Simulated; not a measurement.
# SiO− (doublet): trial inputs and their diagnosis

3 inputs are run for SiO− (doublet) as typed; the log has to tell whether the result can be used and what must change.

Method: the settings change from run to run; program: unnamed code, Gaussian basis.

14 further runs of the same task are left out: 4 that didn't finish, 10 set aside as unsound or not needed.

**1. What is computed**

The geometry is a PBE0/def2-TZVPD stationary point (not a proven minimum).

2 atoms, charge -1, spin multiplicity 2.

Atoms are counted from 1 here; the program's logs count them from 0.

Bond lengths: Si1–O2 1.561 Å.

**2. Input 1**

in.yaml

```yaml
crystal:
  periodic: [false, false, false]
  atoms:
    - {symbol: Si, position_ang: [0.000000, 0.000000, 0.000000]}
    - {symbol: O, position_ang: [0.000000, 0.000000, 1.560700]}
basis:
  gaussian: {orbitals: aug-cc-pVDZ}
total_charge: -1
magnetization: {spin_polarized: false, initial_magnetization: 1}
hamiltonian: {xc: pbe0}
correlation: {method: fic_mrcisd_q, electrons: outside_noble_gas, active_space: {window: {electrons: 3, orbitals: 3}}}
scf: {lower_state_search: light}
```

Started as:

```console
> dft run in.yaml --threads 1 --pin off --events-out ev --progress --plain --max-ram 2393MiB
```

What it wrote:

```text
Error: invalid value for `correlation.active_space`: it starts from restricted Hartree–Fock orbitals; set hamiltonian.xc: hf without magnetization.spin_polarized
```

It took 0.03 s on 1 thread of Arm Neoverse V2, shared host.

What is wrong: The run was refused. An active space is asked on a functional's orbitals. To mend it, start from Hartree-Fock.

**3. Input 2**

in.yaml

```yaml
crystal:
  periodic: [false, false, false]
  atoms:
    - {symbol: Si, position_ang: [0.000000, 0.000000, 0.000000]}
    - {symbol: O, position_ang: [0.000000, 0.000000, 1.560700]}
basis:
  gaussian: {orbitals: STO-3G}
total_charge: -1
magnetization: {spin_polarized: false, initial_magnetization: 7}
hamiltonian: {xc: hf}
output: {orbitals: {seedname: orbitals}}
```

Same command.

What it wrote:

```text
Functional definition: HF
  name "HF"
  cite "Fock, Z. Phys. 61, 126 (1930) doi:10.1007/BF01340294"
  parent pbe
  exchange = exact_x
  correlation = 0
164 factors; integrals over basis functions are off by at most 2.0e-5 eV
Error: 15 electrons of one spin do not fit in 14 independent orbitals
```

It took 0.06 s on 1 thread of Arm Neoverse V2, shared host.

Diagnosis: The run was refused. Far too many unpaired electrons are asked for. Fix: set initial_magnetization to that of the wanted state.

**4. Input 3**

in.yaml

```yaml
crystal:
  periodic: [false, false, false]
  atoms:
    - {symbol: Si, position_ang: [0.000000, 0.000000, 1.860700]}
    - {symbol: O, position_ang: [0.000000, 0.000000, 1.560700]}
basis:
  gaussian: {orbitals: 6-31G}
total_charge: -1
magnetization: {spin_polarized: false, initial_magnetization: 1}
hamiltonian: {pseudopotentials: {relativity: none}}
correlation: {method: fic_nevpt4_sd, electrons: outside_noble_gas, active_space: {window: {electrons: 3, orbitals: 7}}}
```

Same command.

What it wrote (excerpt; [...] marks lines left out):

```text
Functional definition: HF
  name "HF"
  cite "Fock, Z. Phys. 61, 126 (1930) doi:10.1007/BF01340294"
  parent pbe
[...]
233 factors; integrals over basis functions are off by at most 3.3e-5 eV
[...]
a density is far from that of the atoms, so the factors are made again for it
260 factors; integrals over basis functions are off by at most 1.3e-5 eV
[...]
mean field -8605.93265472 eV, -316.2621917504 hartree, gradient 1.2e-6 eV, S^2 0.750000; 5 other end points of the search recorded, 0 dependent functions left out
reference -8605.93265472 eV, -316.2621917504 hartree; 12, 11 occupied and 10, 11 virtual orbitals, 260 factors
state -8606.33840677 eV, -316.2771028631 hartree
state -8606.33840677 eV, -316.2771028631 hartree; corrected -8607.67164687 eV, -316.3260985331 hartree
Total energy: -8607.67164687 eV, -316.3260985331 hartree
```

Wall time 1.8 s (1 thread of Arm Neoverse V2, shared host).

What is wrong: The run converged, which proves nothing about the input. One atom lies on top of another. The shortest distance is 0.30 Å, against 1.56 Å in the geometry of step 1. Its energy belongs to another geometry. Cure: restore its position.

**5. Summary**

```
input                      level      ended                                                cause    time
    1  MRCISD+Q(3,3)/aug-cc-pVDZ    refused  an active space is asked on a functional's orbitals  0.03 s
    2                  HF/STO-3G    refused        far too many unpaired electrons are asked for  0.06 s
    3      NEVPT4(SD)(3,7)/6-31G  converged                      one atom lies on top of another   1.8 s
```

2 refused, 1 converged. The input that converges on a wrong geometry or spin is the dangerous one: no error points at it, so geometry and ⟨S²⟩ have to be checked.
